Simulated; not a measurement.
We consider cuprite Ag₂O, described by r²SCAN+rVV10 (plane waves, PAW).

Run with plane-wave cutoff 560 eV, 8×8×8 k mesh, Fermi–Dirac smearing 0.01 eV, no spin polarisation, scalar-relativistic PAW data made under PBE.

Results at a series of volumes:

| V (Å³/atom) | E − E_lowest (meV/atom) |
|---|---|
| 16.565 | 19.81 |
| 16.917 | 8.44 |
| 17.270 | 2.02 |
| 17.622 | 0.00 |
| 17.974 | 1.86 |
| 18.327 | 7.17 |
| 18.679 | 15.53 |

Task: What bulk modulus B0 and pressure derivative B′ does a third-order Birch–Murnaghan fit give?

Result: V0 = 17.622 Å³/atom, B0 = 88.3 GPa, B′ = 5.1 (fit to the energies at full precision).

Measured, for comparison: equilibrium volume per atom 17.81 Å³/atom (15 K, zero-point motion not removed; as tabulated in Gupta et al. (2014), arXiv:1311.4701). Computed (rounded) less measured: equilibrium volume per atom -1.1 %.

Computed values are for the static lattice.

The program is a first-principles code.
